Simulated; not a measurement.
CuCl (zinc blende): measured values beside static-lattice DFT from the program (plane waves, PAW), each functional on its own relaxed cell.

Basis and source of the measured values:
- a, V: 0 K or low temperature; extrapolated to low temperature; as given in arXiv:1206.3780
- B₀: temperature not stated; as given in Abhijith M. Gopakumar, M. K. Gupta, R. Mittal et al., Physical Chemistry Chemical Physics (2017), arXiv:1612.07068
- gap: 0 K or low temperature; 2 K; as given in arXiv:1206.3780
- ε∞: room temperature; as given in Albert Feldman, Deane Horowitz, Journal of the Optical Society of America (1969), doi:10.1364/josa.59.001406
- ΔH_f: room temperature; 298 K; as given in CRC Handbook of Chemistry and Physics, Standard Thermodynamic Properties of Chemical Substances

```json
[
 {"quantity": "a (Å)", "measured": "5.409", "HSE06": "5.449", "LDA": "5.207", "PBE": "___"},
 {"quantity": "V (Å³/atom)", "measured": "19.79", "HSE06": "20.22", "LDA": "17.65", "PBE": "___"},
 {"quantity": "B₀ (GPa)", "measured": "38.1", "HSE06": "46.2", "LDA": "74.4", "PBE": "___"},
 {"quantity": "gap (eV)", "measured": "3.39", "HSE06": "2.33", "LDA": "0.64", "PBE": "___"},
 {"quantity": "ε∞", "measured": "3.61", "HSE06": "–", "LDA": "5.61", "PBE": "–"},
 {"quantity": "ΔH_f (eV/atom)", "measured": "-0.71", "HSE06": "–", "LDA": "-0.40", "PBE": "___"}
]
```

Problem. Some entries are withheld; supply them.

Solution. 
- a (Å), PBE: 5.423
- V (Å³/atom), PBE: 19.94
- B₀ (GPa), PBE: 48.9
- gap (eV), PBE: 0.52
- ΔH_f (eV/atom), PBE: -0.38

Where the basis is not the static lattice, differences also hold thermal and zero-point effects, which the calculations leave out.

All cells were relaxed under the symmetry of their starts (and spin orders); stability against distortions was not tested throughout. Rows with no word on spin ran without spin polarisation.

Potentials: the earlier of the program's two PAW sets. The files were generated under PBE; for other functionals the program regenerates the frozen cores, and for LDA and PBEsol the local potential too.

The program is a plane-wave DFT code.

Formation energies count from the lowest solids of the elements computed at the same level, not from gases.
